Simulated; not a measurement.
According to LDA in a plane-wave PAW code, Zn in the hcp (Mg type) structure (P6_3/mmc) relaxes to a = 2.550 Å, c = 4.863 Å.

Electronic character: metallic (no gap).

Measured, for comparison: V (Å³/atom) 14.86 [static lattice; 0 K; as given in K. Lejaeghere, V. Van Speybroeck, G. Van Oost et al., Critical reviews in solid state and materials sciences (2013), arXiv:1204.2733] against 13.69. The calculation is for a static lattice.

The cell was relaxed with LDA under the symmetry of its start. Axis ratios of metals converge slowly with the k-mesh, so a and c are less sure than the volume.

Potentials: the later of the program's two PAW sets.
